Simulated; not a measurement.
System: cubic perovskite KTaO3. Method: PBE0 (plane waves, PAW).

Run with plane-wave cutoff 460 eV, 6×6×6 k mesh, Fermi–Dirac smearing 0.01 eV, scalar-relativistic PAW data made under PBE.

The cell is scaled about its equilibrium volume:

```
V (Å³/atom)  P (GPa)  direct gap at Γ (eV)  smallest gap on the k mesh (eV)
-----------  -------  --------------------  -------------------------------
12.018         12.51                 5.088                            4.480
12.334          5.97                 5.030                            4.408
12.776         -1.82                 4.942                            4.308
12.966         -4.75                 4.901                            4.264
13.283         -9.12                 4.832                            4.192
```

The fundamental gap (4.33 eV at the equilibrium volume, on the SCF mesh) lies elsewhere than Γ–Γ.

Measured, for comparison: band gap 3.64 eV (temperature not stated, not corrected to a static lattice, indirect; as tabulated in Himmetoglu and Janotti (2016), arXiv:1601.06205).

Note: the relaxation could not lower the start's symmetry, so the cell can be a saddle point above a distorted one.

Spin–orbit coupling is not included.
